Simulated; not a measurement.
# AlSiH (singlet): correlated methods under varied settings at distance Si1–Al2 = 2.864 Å

What do other methods and options give for AlSiH (singlet) at this geometry, and how long do they take?

Method: the settings change from run to run; program: unnamed code, Gaussian basis.

34 further runs of the same task are left out: 2 for a known fault of the program, 29 that didn't finish, 3 set aside as unsound or not needed.

**1. The geometry**

The geometry derives from a PBE0/def2-TZVP stationary point (not a proven minimum). One bond is set to the value named and the two fragments are kept rigid.

3 atoms, charge 0, spin multiplicity 1.

Atoms are counted from 1 here; the program's logs count them from 0.

Bond lengths: Si1–H3 1.545 Å.

**2. HF/aug-cc-pVDZ**

in.yaml reads:

```yaml
crystal:
  periodic: [false, false, false]
  atoms:
    - {symbol: Si, position_ang: [0.000000, -0.069187, 1.382306]}
    - {symbol: Al, position_ang: [0.000000, 0.017783, -1.480374]}
    - {symbol: H, position_ang: [0.000000, 1.451836, 1.111195]}
basis:
  gaussian: {orbitals: aug-cc-pVDZ}
magnetization: {spin_polarized: false}
hamiltonian: {xc: hf}
output: {forces: true, orbitals: {seedname: orbitals}}
```

The run is started by

```
dft run in.yaml --threads 1 --pin off --events-out ev --progress --plain --max-ram 2393MiB
```

The program printed:

```text
Functional definition: HF
  name "HF"
  cite "Fock, Z. Phys. 61, 126 (1930) doi:10.1007/BF01340294"
  parent pbe
  exchange = exact_x
  correlation = 0
636 factors; integrals over basis functions are off by at most 9.8e-4 eV
mean field evaluation 1: about -14455.4010 eV, gradient 1.2e1 eV
mean field evaluation 2: about -14455.4011 eV, gradient 1.2e1 eV
mean field evaluation 4: about -14456.7804 eV, gradient 1.5e0 eV
mean field evaluation 8: about -14456.8189 eV, gradient 3.8e-3 eV
mean field evaluation 16: about -14458.1418 eV, gradient 3.3e-1 eV
mean field evaluation 32: about -14456.7139 eV, gradient 3.3e0 eV
mean field evaluation 64: about -14456.8189 eV, gradient 8.4e-5 eV
mean field -14458.14752923 eV, -531.3271216148 hartree, gradient 1.7e-5 eV, S^2 0.000000; 2 other end points of the search recorded, 0 dependent functions left out
the calculation of the forces begins
reference -14458.14752923 eV, -531.3271216148 hartree; 14, 14 occupied and 49, 49 virtual orbitals, 636 factors
Total energy: -14458.14752923 eV, -531.3271216148 hartree
Atom 0 at     0.000000    -0.069187     1.382306 Å, force     0.000000     0.128214    -0.866606 eV/Å
Atom 1 at     0.000000     0.017783    -1.480374 Å, force     0.000000    -0.121677     0.675036 eV/Å
Atom 2 at     0.000000     1.451836     1.111195 Å, force    -0.000000    -0.006537     0.191570 eV/Å
Dipole moment:     0.000000    -0.030684    -0.278977 e Å
```

Run time: 0.9 s. Hardware: 1 thread of Arm Neoverse V2, shared host.

**3. MRCISD+Q(relaxed)(2,6)/def2-SVP**

in.yaml reads:

```yaml
crystal:
  periodic: [false, false, false]
  atoms:
    - {symbol: Si, position_ang: [0.000000, -0.069187, 1.382306]}
    - {symbol: Al, position_ang: [0.000000, 0.017783, -1.480374]}
    - {symbol: H, position_ang: [0.000000, 1.451836, 1.111195]}
basis:
  gaussian: {orbitals: def2-SVP}
correlation: {method: fic_mrcisd_q_relaxed, electrons: outside_noble_gas, active_space: {window: {electrons: 2, orbitals: 6}}}
```

Same command.

The program printed, shortened:

```text
Functional definition: HF
  name "HF"
  cite "Fock, Z. Phys. 61, 126 (1930) doi:10.1007/BF01340294"
  parent pbe
[...]
377 factors; integrals over basis functions are off by at most 1.3e-3 eV
[...]
mean field -14453.23849013 eV, -531.1467177553 hartree, gradient 7.7e-7 eV, S^2 0.000000; 8 other end points of the search recorded, 0 dependent functions left out; unrestricted orbitals would lower it
reference -14453.23849013 eV, -531.1467177553 hartree; 14, 14 occupied and 27, 27 virtual orbitals, 377 factors
state -14454.15563198 eV, -531.1804220966 hartree
contracted CI cycle   1: correlation 0.00000000 eV, 0.0000000000 hartree, residual 1.15e1 eV
contracted CI cycle   2: correlation -3.01383283 eV, -0.1107563138 hartree, residual 2.14e0 eV
contracted CI cycle   3: correlation -3.15563286 eV, -0.1159673685 hartree, residual 8.23e-1 eV
contracted CI cycle   4: correlation -3.17649672 eV, -0.1167341014 hartree, residual 3.83e-1 eV
[...]
contracted CI cycle  12: correlation -3.45637107 eV, -0.1270192939 hartree, residual 1.02e-2 eV
contracted CI cycle  13: correlation -3.45637494 eV, -0.1270194362 hartree, residual 6.07e-3 eV
contracted CI cycle  14: correlation -3.45637617 eV, -0.1270194813 hartree, residual 3.19e-3 eV
contracted CI cycle  15: correlation -3.45637647 eV, -0.1270194925 hartree, residual 1.46e-3 eV
contracted CI cycle  16: correlation -3.45637653 eV, -0.1270194947 hartree, residual 6.83e-4 eV
state -14453.81186356 eV, -531.1677888403 hartree; corrected -14457.70610655 eV, -531.3108996306 hartree
state -14453.81186356 eV, -531.1677888403 hartree; corrected -14457.70610655 eV, -531.3108996306 hartree
the orbitals are reached from a further start. From the first start the search ends at -14454.15544675 eV, -531.1804152896 hartree
WARN: the results are in doubt because another end's mean lies 0.344 eV lower, and its corrected mean 0.031 eV higher
Total energy: -14457.70610655 eV, -531.3108996306 hartree
In doubt: another end's mean lies 0.344 eV lower, and its corrected mean 0.031 eV higher
```

Wall time 6.5 s (1 thread of Arm Neoverse V2, shared host).

From the report: 26 determinants; active occupations 1.95, 0.02, 0.02, 0.01, 0.00, 0.00. Mind the lines of doubt at the end of the log.

**4. BCCD on UHF/6-31G**

in.yaml reads:

```yaml
crystal:
  periodic: [false, false, false]
  atoms:
    - {symbol: Si, position_ang: [0.000000, -0.069187, 1.382306]}
    - {symbol: Al, position_ang: [0.000000, 0.017783, -1.480374]}
    - {symbol: H, position_ang: [0.000000, 1.451836, 1.111195]}
basis:
  gaussian: {orbitals: 6-31G}
magnetization: {spin_polarized: true, initial_magnetization: 0}
hamiltonian: {pseudopotentials: {relativity: scalar}}
correlation: {method: bccd, electrons: valence, diis_vectors: 12}
accuracy: high
```

The command is unchanged.

The program printed, shortened:

```text
Functional definition: HF
  name "HF"
  cite "Fock, Z. Phys. 61, 126 (1930) doi:10.1007/BF01340294"
  parent pbe
[...]
589 factors; integrals over basis functions are off by at most 3.6e-9 eV
[...]
mean field -14482.46777191 eV, -532.2208740486 hartree, gradient 7.9e-8 eV, S^2 1.004970; 31 other end points of the search recorded, 0 dependent functions left out
determinant -14482.46777191 eV, -532.2208740486 hartree, with singles and doubles -14484.87070563 eV, -532.3091802339 hartree
determinant -14482.42681354 eV, -532.2193688561 hartree, with singles and doubles -14484.85618709 eV, -532.3086466875 hartree
determinant -14481.58388889 eV, -532.1883919467 hartree, with singles and doubles -14483.96868194 eV, -532.2760314747 hartree
determinant -14481.52011561 eV, -532.1860483217 hartree, with singles and doubles -14484.12808067 eV, -532.2818892702 hartree
[...]
determinant -14479.15147286 eV, -532.0990023062 hartree, with singles and doubles -14483.10732528 eV, -532.2443772014 hartree
determinant -14482.46777191 eV, -532.2208740486 hartree, with singles and doubles -14484.89603028 eV, -532.3101108978 hartree
determinant -14482.42681354 eV, -532.2193688561 hartree, with singles and doubles -14484.88377773 eV, -532.3096606247 hartree
10 core orbitals not correlated: weight in the atoms' cores, before any rotation towards them, 1.000 or more for the frozen orbitals, at most 0.000 for the correlated occupied ones
reference -14482.46777191 eV, -532.2208740486 hartree; 4, 4 occupied and 14, 14 virtual orbitals, 589 factors
second order -1.56086112 eV of doubles, -0.00000000 eV of singles
cycle   1  -2.43102592 eV  change   -2.8e-3 eV  update   1.6e-2
[...]
cycle  44  -2.43585292 eV  change  -1.4e-10 eV  update  7.2e-10
WARN: the results are in doubt because among natural orbitals full CI differs from the method by +0.225 eV
Total energy: -14484.90362484 eV, -532.3103899925 hartree
Relativity: scalar
In doubt: among natural orbitals full CI differs from the method by +0.225 eV
```

Run time: 5.5 s. Hardware: 1 thread of Arm Neoverse V2, shared host.

From the report: ⟨S²⟩ of the determinant 1.005 (pure singlet: 0.00); correlation -2.4359 eV; largest double amplitude 0.23. The determinant is far from a pure spin state, so its energy mixes those of several spin states (harmless only where they are near-degenerate, as at dissociation). Mind the lines of doubt at the end of the log.

**5. CISD/6-31++G****

in.yaml reads:

```yaml
crystal:
  periodic: [false, false, false]
  atoms:
    - {symbol: Si, position_ang: [0.000000, -0.069187, 1.382306]}
    - {symbol: Al, position_ang: [0.000000, 0.017783, -1.480374]}
    - {symbol: H, position_ang: [0.000000, 1.451836, 1.111195]}
basis:
  gaussian: {orbitals: "6-31++G**", point_charges: [{charge: 1.00, position_ang: [4.076, -0.478, -0.907]}]}
correlation: {active_space: {ras: {orbitals: [4, 0, 38], electrons: 8, max_holes: 2, max_particles: 2}, fixed_orbitals: true}}
scf: {lower_state_search: light}
output: {forces: true}
```

Launched as before.

The program printed, shortened:

```text
Functional definition: HF
  name "HF"
  cite "Fock, Z. Phys. 61, 126 (1930) doi:10.1007/BF01340294"
  parent pbe
[...]
429 factors; integrals over basis functions are off by at most 6.4e-4 eV
[...]
mean field -14457.08390048 eV, -531.2880339793 hartree, gradient 1.6e-6 eV, S^2 0.000000; 8 other end points of the search recorded, 0 dependent functions left out
reference -14457.08390048 eV, -531.2880339793 hartree; 14, 14 occupied and 38, 38 virtual orbitals, 429 factors
state -14460.89107827 eV, -531.4279451825 hartree
[...]
Total energy: -14460.89107827 eV, -531.4279451825 hartree
Atom 0 at     0.000000    -0.069187     1.382306 Å, force    -0.144937     0.414709    -1.391659 eV/Å
Atom 1 at     0.000000     0.017783    -1.480374 Å, force     0.238689    -0.142852     1.314632 eV/Å
Atom 2 at     0.000000     1.451836     1.111195 Å, force     0.050099    -0.310072     0.167202 eV/Å
Dipole moment:    -0.885852     0.016859    -0.113600 e Å
```

It took 1.7 s on 1 thread of Arm Neoverse V2, shared host.

From the report: 31,845 determinants.

**6. BCCD on RHF/6-31++G****

in.yaml reads:

```yaml
crystal:
  periodic: [false, false, false]
  atoms:
    - {symbol: Si, position_ang: [0.000000, -0.069187, 1.382306]}
    - {symbol: Al, position_ang: [0.000000, 0.017783, -1.480374]}
    - {symbol: H, position_ang: [0.000000, 1.451836, 1.111195]}
basis:
  gaussian: {orbitals: "6-31++G**"}
magnetization: {spin_polarized: false}
correlation: {method: bccd, electrons: all}
accuracy: high
output: {forces: true}
```

Launched as before.

The program printed, shortened:

```text
Functional definition: HF
  name "HF"
  cite "Fock, Z. Phys. 61, 126 (1930) doi:10.1007/BF01340294"
  parent pbe
[...]
916 factors; integrals over basis functions are off by at most 3.7e-9 eV
[...]
mean field -14457.18982873 eV, -531.2919267707 hartree, gradient 5.1e-8 eV, S^2 0.000000; 9 other end points of the search recorded, 0 dependent functions left out; unrestricted orbitals would lower it
determinant -14457.18982873 eV, -531.2919267707 hartree, with singles and doubles -14461.87361755 eV, -531.4640528349 hartree
determinant -14455.84041921 eV, -531.2423368852 hartree, with singles and doubles -14461.06279294 eV, -531.4342555802 hartree
reference -14457.18982873 eV, -531.2919267707 hartree; 14, 14 occupied and 38, 38 virtual orbitals, 916 factors
second order -3.69457917 eV of doubles, -0.00000000 eV of singles
cycle   1  -4.67980224 eV  change    4.0e-3 eV  update   5.3e-3
[...]
cycle  26  -4.67781072 eV  change   6.0e-10 eV  update   2.4e-9
[...]
Total energy: -14461.86763946 eV, -531.4638331441 hartree
Atom 0 at     0.000000    -0.069187     1.382306 Å, force    -0.000000     0.248797    -0.887871 eV/Å
Atom 1 at     0.000000     0.017783    -1.480374 Å, force    -0.000000    -0.073241     0.762323 eV/Å
Atom 2 at     0.000000     1.451836     1.111195 Å, force     0.000000    -0.175556     0.125548 eV/Å
Dipole moment:     0.000000    -0.052852    -0.283715 e Å
```

Run time: 17 s. Hardware: 1 thread of Arm Neoverse V2, shared host; peak memory 0.3 GiB.

From the report: correlation -4.6778 eV; largest double amplitude 0.07.

**7. All runs side by side**

 † marks a result that the program doubts.

| level | correlated | functions | energy (eV) | time |
| --- | --- | --- | --- | --- |
| HF/aug-cc-pVDZ |  | 63 | -14458.1475 | 0.9 s |
| MRCISD+Q(relaxed)(2,6)/def2-SVP † | outside noble gas | 41 | -14457.7061 | 6.5 s |
| BCCD on UHF/6-31G (relativity set) † | valence | 28 | -14484.9036 | 5.5 s |
| CISD/6-31++G** (beside a point charge) | outside noble gas | 52 | -14460.8911 | 1.7 s |
| BCCD on RHF/6-31++G** | all | 52 | -14461.8676 | 17 s |

**8. Summary of results**

| quantity | value |
| --- | --- |
| runs | 5 |
| quickest | HF/aug-cc-pVDZ, 0.9 s |
| slowest | BCCD on RHF/6-31++G**, 17 s |

What this shows: Total energies in different bases, with other cores or another treatment of relativity can't be set against each other. BCCD on RHF/6-31++G** took 18 times as long as HF/aug-cc-pVDZ; the jobs differ in more than the method.
